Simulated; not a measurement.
**C₂H₃ClOS: single points with varied inputs**

How do the results and run time of C₂H₃ClOS respond when the settings are drawn wide?

Computed with an electronic-structure code, Gaussian basis. Level: the settings change from run to run.

### Step 1. The geometry

The geometry comes from an earlier relaxation with PBE0-D4 in a triple-zeta def2 set; it is a stationary point, not always the lowest conformer.

SMILES `O/C=C(/S)Cl`, 8 atoms, charge 0, spin multiplicity 1.

Atoms are counted from 1 here; the program's logs count them from 0.

Bond lengths: O1–C2 1.333 Å, O1–H6 0.969 Å, C2–C3 1.337 Å, C2–H7 1.083 Å, C3–S4 1.736 Å, C3–Cl5 1.745 Å, S4–H8 1.348 Å. Angles: C2–O1–H6 108.3°, O1–C2–C3 126.0°, O1–C2–H7 113.7°, C3–C2–H7 120.3°, C2–C3–S4 122.4°, C2–C3–Cl5 117.6°, S4–C3–Cl5 119.7°, C3–S4–H8 98.1°.

As a file:

```
O    -0.4164    0.8025    1.7037
C     0.2623    0.0491    0.8387
C     0.0818    0.0153   -0.4861
S     1.1286   -0.8765   -1.5455
Cl   -1.1709    1.0276   -1.1580
H    -1.0673    1.3231    1.2090
H     1.0216   -0.5684    1.3020
H     0.2524   -1.8299   -1.9197
```

### Step 2. wB97/cc-pVTZ-DK

Options: the search for lower states set to off.

File in.yaml:

```yaml
crystal:
  periodic: [false, false, false]
  atoms:
    - {symbol: O, position_ang: [-0.416423, 0.802517, 1.703728]}
    - {symbol: C, position_ang: [0.262345, 0.049079, 0.838741]}
    - {symbol: C, position_ang: [0.081836, 0.015339, -0.486073]}
    - {symbol: S, position_ang: [1.128579, -0.876453, -1.545507]}
    - {symbol: Cl, position_ang: [-1.170950, 1.027614, -1.158011]}
    - {symbol: H, position_ang: [-1.067262, 1.323131, 1.208953]}
    - {symbol: H, position_ang: [1.021622, -0.568426, 1.301994]}
    - {symbol: H, position_ang: [0.252354, -1.829901, -1.919726]}
basis:
  gaussian: {orbitals: cc-pVTZ-DK}
hamiltonian: {xc: {name: wB97}}
scf: {lower_state_search: off}
output: {forces: true}
```

Started as:

```sh
$ dft run in.yaml --threads 2 --pin off --events-out ev --progress --plain --max-ram 4352MiB
```

What it wrote (excerpt; [...] marks lines left out):

```text
Functional definition: wB97
  name "wB97"
  cite "Chai & Head-Gordon, J. Chem. Phys. 128, 084106 (2008) doi:10.1063/1.2834918"
  cite "Becke, J. Chem. Phys. 107, 8554 (1997) doi:10.1063/1.475007"
[...]
  # The coefficients of nought are those of the uniform gas.
[...]
      + integral(e_c_pw_opposite_spin*poly(b97_u_opposite, 1, cos1, cos2, cos3, cos4))
[...]
1225 factors; their error is unknown
324 factors; integrals over basis functions are off by at most 3.8e-5 eV
[...]
mean field -27599.57860821 eV, -1014.2658061854 hartree, gradient 2.4e-6 eV, S^2 0.000000; 0 other end points of the search recorded, 0 dependent functions left out
[...]
reference -27599.57859951 eV, -1014.2658058658 hartree; 28, 28 occupied and 172, 172 virtual orbitals, 1225 factors
Total energy: -27599.57859951 eV, -1014.2658058658 hartree
Relativity: scalar
Atom 0 at    -0.416423     0.802517     1.703728 Å, force    -0.253943     0.232250     0.167236 eV/Å
Atom 1 at     0.262345     0.049079     0.838741 Å, force     0.156073    -0.200781    -0.331367 eV/Å
Atom 2 at     0.081836     0.015339    -0.486073 Å, force    -0.117561     0.147423     0.273120 eV/Å
Atom 3 at     1.128579    -0.876453    -1.545507 Å, force     0.018519    -0.253915    -0.230313 eV/Å
Atom 4 at    -1.170950     1.027614    -1.158011 Å, force     0.017961    -0.016940    -0.037967 eV/Å
Atom 5 at    -1.067262     1.323131     1.208953 Å, force     0.047128    -0.028874     0.088424 eV/Å
Atom 6 at     1.021622    -0.568426     1.301994 Å, force     0.022698    -0.004165     0.011954 eV/Å
Atom 7 at     0.252354    -1.829901    -1.919726 Å, force     0.109125     0.125002     0.058913 eV/Å
Dipole moment:    -0.096233    -0.125197     0.097257 e Å
Checks for a lower state left out: stability, starts, cluster_reference, orbital_swaps, neighbouring_geometries, increment
```

It took 4 s on 2 threads of Intel Xeon 6975P-C, shared host.

Largest force 0.418 eV/Å, dipole 0.89 D.

### Step 3. wPBEh/6-31G

Options: finite nuclei, relativity set to none, high accuracy.

in.yaml: that of step 2 with these lines changed.

```diff
@@ -12,5 +12,5 @@
 basis:
-  gaussian: {orbitals: cc-pVTZ-DK}
-hamiltonian: {xc: {name: wB97}}
-scf: {lower_state_search: off}
+  gaussian: {orbitals: 6-31G, nuclear_model: gaussian}
+hamiltonian: {xc: {name: wPBEh}, pseudopotentials: {relativity: none}}
+accuracy: high
 output: {forces: true}
```

Launched as before.

What it wrote (excerpt; [...] marks lines left out):

```text
Functional definition: wPBEh
  name "wPBEh"
  cite "Heyd, Scuseria & Ernzerhof, J. Chem. Phys. 118, 8207 (2003) doi:10.1063/1.1564060"
  cite "Krukau, Vydrov, Izmaylov & Scuseria, J. Chem. Phys. 125, 224106 (2006) doi:10.1063/1.2404663"
  cite "Heyd & Scuseria, J. Chem. Phys. 120, 7274 (2004) doi:10.1063/1.1668634"
  cite "Ernzerhof & Perdew, J. Chem. Phys. 109, 3313 (1998) doi:10.1063/1.476928"
  cite "Perdew, Burke & Ernzerhof, Phys. Rev. Lett. 77, 3865 (1996) doi:10.1103/PhysRevLett.77.3865"
  parent pbe
[...]
1432 factors; integrals over basis functions are off by at most 3.7e-9 eV
110 factors; integrals over basis functions are off by at most 7.7e-10 eV
[...]
mean field -27511.82839349 eV, -1011.0410452739 hartree, gradient 1.7e-8 eV, S^2 0.000000; 0 other end points of the search recorded, 0 dependent functions left out
[...]
reference -27511.82839606 eV, -1011.0410453682 hartree; 28, 28 occupied and 31, 31 virtual orbitals, 1432 factors
Total energy: -27511.82839606 eV, -1011.0410453682 hartree
Atom 0 at    -0.416423     0.802517     1.703728 Å, force    -0.357913     0.414931     0.737759 eV/Å
Atom 1 at     0.262345     0.049079     0.838741 Å, force     1.011779    -0.992289    -0.349683 eV/Å
Atom 2 at     0.081836     0.015339    -0.486073 Å, force     0.381457    -0.186972     1.342595 eV/Å
Atom 3 at     1.128579    -0.876453    -1.545507 Å, force     1.411693    -0.287827    -0.784276 eV/Å
Atom 4 at    -1.170950     1.027614    -1.158011 Å, force    -1.345814     1.058796    -0.848032 eV/Å
Atom 5 at    -1.067262     1.323131     1.208953 Å, force    -0.571674     0.554736     0.160591 eV/Å
Atom 6 at     1.021622    -0.568426     1.301994 Å, force    -0.049552     0.058298     0.017967 eV/Å
Atom 7 at     0.252354    -1.829901    -1.919726 Å, force    -0.479975    -0.619674    -0.276921 eV/Å
Dipole moment:    -0.144632    -0.182802     0.047429 e Å
```

It took 3.2 s on 2 threads of Intel Xeon 6975P-C, shared host.

Largest force 1.911 eV/Å, dipole 1.14 D.

### Step 4. BCCD(T)/6-31++G**

Options: charge +1, multiplicity 2, atoms shaken by 0.03 Å, high accuracy, the search for lower states set to full.

File in.yaml:

```yaml
crystal:
  periodic: [false, false, false]
  atoms:
    - {symbol: O, position_ang: [-0.381137, 0.816272, 1.737756]}
    - {symbol: C, position_ang: [0.245757, 0.091464, 0.849530]}
    - {symbol: C, position_ang: [0.106068, 0.004050, -0.410331]}
    - {symbol: S, position_ang: [1.064614, -0.836449, -1.560210]}
    - {symbol: Cl, position_ang: [-1.171908, 1.024402, -1.164195]}
    - {symbol: H, position_ang: [-1.096751, 1.351674, 1.228406]}
    - {symbol: H, position_ang: [1.081510, -0.561435, 1.292588]}
    - {symbol: H, position_ang: [0.265828, -1.816753, -1.895161]}
basis:
  gaussian: {orbitals: "6-31++G**"}
total_charge: 1
magnetization: {spin_polarized: true, initial_magnetization: 1}
hamiltonian: {xc: {name: HF}}
correlation: {method: bccd_t}
accuracy: high
scf: {lower_state_search: full}
```

The command is unchanged.

What it wrote (excerpt; [...] marks lines left out):

```text
Functional definition: HF
  name "HF"
  cite "Fock, Z. Phys. 61, 126 (1930) doi:10.1007/BF01340294"
  parent pbe
[...]
2512 factors; integrals over basis functions are off by at most 3.6e-9 eV
[...]
mean field -27455.56005577 eV, -1008.9732220025 hartree, gradient 1.7e-8 eV, S^2 0.770541; 11 other end points of the search recorded, 0 dependent functions left out
determinant -27455.56005577 eV, -1008.9732220025 hartree, with singles and doubles -27475.58135226 eV, -1009.7089910777 hartree
determinant -27455.45532603 eV, -1008.9693732556 hartree, with singles and doubles -27475.39285282 eV, -1009.7020638509 hartree
determinant -27455.34495849 eV, -1008.9653173232 hartree, with singles and doubles -27475.57003443 eV, -1009.7085751549 hartree
determinant -27455.56005577 eV, -1008.9732220025 hartree, with singles and doubles -27475.61595756 eV, -1009.7102627991 hartree
determinant -27455.45532603 eV, -1008.9693732556 hartree, with singles and doubles -27475.56116688 eV, -1009.7082492785 hartree
determinant -27455.34495849 eV, -1008.9653173232 hartree, with singles and doubles -27475.59838150 eV, -1009.7096168906 hartree
13 core orbitals not correlated: weight in the atoms' cores, before any rotation towards them, 1.000 or more for the frozen orbitals, at most 0.000 for the correlated occupied ones
reference -27455.56005577 eV, -1008.9732220025 hartree; 15, 14 occupied and 93, 94 virtual orbitals, 2512 factors
second order -18.77664550 eV of doubles, -0.00000000 eV of singles
cycle   1  -19.97052539 eV  change    8.5e-2 eV  update   4.3e-2
[...]
cycle  38  -19.99174628 eV  change  -6.4e-11 eV  update   1.9e-9
perturbative correction -0.84364885 eV, -0.0310035233 hartree
Total energy: -27476.39545089 eV, -1009.7389086506 hartree
```

It took 4 min on 2 threads of Intel Xeon 6975P-C, shared host; peak memory 3.5 GiB.

⟨S²⟩ 0.771.

### Step 5. r2SCAN/def2-SVPD

Options: charge +1, multiplicity 2, D4 dispersion.

File in.yaml:

```yaml
crystal:
  periodic: [false, false, false]
  atoms:
    - {symbol: O, position_ang: [-0.416423, 0.802517, 1.703728]}
    - {symbol: C, position_ang: [0.262345, 0.049079, 0.838741]}
    - {symbol: C, position_ang: [0.081836, 0.015339, -0.486073]}
    - {symbol: S, position_ang: [1.128579, -0.876453, -1.545507]}
    - {symbol: Cl, position_ang: [-1.170950, 1.027614, -1.158011]}
    - {symbol: H, position_ang: [-1.067262, 1.323131, 1.208953]}
    - {symbol: H, position_ang: [1.021622, -0.568426, 1.301994]}
    - {symbol: H, position_ang: [0.252354, -1.829901, -1.919726]}
basis:
  gaussian: {orbitals: def2-SVPD}
total_charge: 1
magnetization: {spin_polarized: true, initial_magnetization: 1}
hamiltonian: {xc: {name: r2SCAN}, dispersion: d4}
output: {forces: true}
```

Launched as before.

What it wrote (excerpt; [...] marks lines left out):

```text
Functional definition: r2SCAN
  name "r2SCAN"
  cite "Furness, Kaplan, Ning, Perdew & Sun, J. Phys. Chem. Lett. 11, 8208 (2020) doi:10.1021/acs.jpclett.0c02405"
  cite "Furness, Kaplan, Ning, Perdew & Sun, J. Phys. Chem. Lett. 11, 9248 (2020) doi:10.1021/acs.jpclett.0c03077"
  parent r2scan
[...]
1261 factors; their error is unknown
[...]
mean field -27504.77833082 eV, -1010.7819602493 hartree, gradient 6.4e-5 eV, S^2 0.753039; 1 other end points of the search recorded, 0 dependent functions left out
[...]
reference -27504.77837944 eV, -1010.7819620360 hartree; 28, 27 occupied and 113, 114 virtual orbitals, 1261 factors
Total energy: -27504.82266502 eV, -1010.7835895012 hartree
Atom 0 at    -0.416423     0.802517     1.703728 Å, force     1.154352    -1.494856    -1.284081 eV/Å
Atom 1 at     0.262345     0.049079     0.838741 Å, force    -0.073526     1.311057     4.371280 eV/Å
Atom 2 at     0.081836     0.015339    -0.486073 Å, force    -1.135391     0.599539    -3.725087 eV/Å
Atom 3 at     1.128579    -0.876453    -1.545507 Å, force     0.569291    -0.266725     0.663067 eV/Å
Atom 4 at    -1.170950     1.027614    -1.158011 Å, force     0.245311    -0.586587     0.239385 eV/Å
Atom 5 at    -1.067262     1.323131     1.208953 Å, force    -0.550361     0.506692    -0.031533 eV/Å
Atom 6 at     1.021622    -0.568426     1.301994 Å, force     0.308686    -0.181672     0.266670 eV/Å
Atom 7 at     0.252354    -1.829901    -1.919726 Å, force    -0.518362     0.112553    -0.499701 eV/Å
Dipole moment:     0.033933    -0.252909     0.118363 e Å
```

Wall time 6 s (2 threads of Intel Xeon 6975P-C, shared host).

Largest force 4.564 eV/Å, ⟨S²⟩ 0.753.

### Step 6. BHLYP/def2-TZVPP

Set apart from the defaults: atoms shaken by 0.08 Å, D4 dispersion.

File in.yaml:

```yaml
crystal:
  periodic: [false, false, false]
  atoms:
    - {symbol: O, position_ang: [-0.383537, 0.615223, 1.827685]}
    - {symbol: C, position_ang: [0.208806, -0.032616, 0.933717]}
    - {symbol: C, position_ang: [0.171385, 0.086293, -0.495438]}
    - {symbol: S, position_ang: [1.148607, -0.777919, -1.442415]}
    - {symbol: Cl, position_ang: [-1.163949, 0.998178, -1.252950]}
    - {symbol: H, position_ang: [-0.972783, 1.103443, 1.183584]}
    - {symbol: H, position_ang: [0.978856, -0.555510, 1.226498]}
    - {symbol: H, position_ang: [0.224952, -1.775205, -1.820004]}
basis:
  gaussian: {orbitals: def2-TZVPP}
hamiltonian: {xc: {name: BHLYP}, dispersion: d4}
output: {forces: true}
```

Same command.

What it wrote (excerpt; [...] marks lines left out):

```text
Functional definition: BHLYP
  name "BHLYP"
  cite "Becke, J. Chem. Phys. 98, 1372 (1993) doi:10.1063/1.464304"
  cite "Becke, Phys. Rev. A 38, 3098 (1988) doi:10.1103/PhysRevA.38.3098"
  cite "Lee, Yang & Parr, Phys. Rev. B 37, 785 (1988) doi:10.1103/PhysRevB.37.785"
[...]
1475 factors; their error is unknown
[...]
mean field -27525.78579607 eV, -1011.5539703580 hartree, gradient 2.8e-5 eV, S^2 0.000000; 0 other end points of the search recorded, 0 dependent functions left out
[...]
reference -27525.78596679 eV, -1011.5539766317 hartree; 28, 28 occupied and 191, 191 virtual orbitals, 1475 factors
Total energy: -27526.04632815 eV, -1011.5635447352 hartree
Atom 0 at    -0.383537     0.615223     1.827685 Å, force    -3.610559     2.817530    -0.660256 eV/Å
Atom 1 at     0.208806    -0.032616     0.933717 Å, force     0.415309     0.609392    -7.606311 eV/Å
Atom 2 at     0.171385     0.086293    -0.495438 Å, force    -2.964419     1.491956     5.911734 eV/Å
Atom 3 at     1.148607    -0.777919    -1.442415 Å, force     1.193047    -3.086627    -2.583692 eV/Å
Atom 4 at    -1.163949     0.998178    -1.252950 Å, force     0.308142     0.037462     0.712525 eV/Å
Atom 5 at    -0.972783     1.103443     1.183584 Å, force    -0.148738     0.286563     2.317265 eV/Å
Atom 6 at     0.978856    -0.555510     1.226498 Å, force     3.645170    -3.067579     1.689876 eV/Å
Atom 7 at     0.224952    -1.775205    -1.820004 Å, force     1.162048     0.911303     0.218859 eV/Å
Dipole moment:    -0.087609    -0.119939     0.220644 e Å
```

It took 3.9 s on 2 threads of Intel Xeon 6975P-C, shared host; peak memory 0.65 GiB.

Largest force 7.642 eV/Å, dipole 1.28 D.

[end of part 1 of 2]
